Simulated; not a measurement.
According to r²SCAN+D4 in a plane-wave PAW code, Cu in the fcc (Cu type) structure (Fm-3m) relaxes to a = 3.560 Å. Cu has 12 nearest neighbours from 2.52 Å (cuboctahedral).

Electronic character: metallic (no gap).

Measured, for comparison: a (Å) 3.595 [static lattice; 0 K; as given in Gábor I. Csonka, John P. Perdew, Adrienn Ruzsinszky et al., Physical Review B (2009), arXiv:0903.4037] against 3.560. The calculation is for a static lattice.

The cell was relaxed with r²SCAN+D4 under the symmetry of its start. No spin polarisation was allowed. The pairwise dispersion correction was not fitted to metals.

Potentials: the later of the program's two PAW sets.
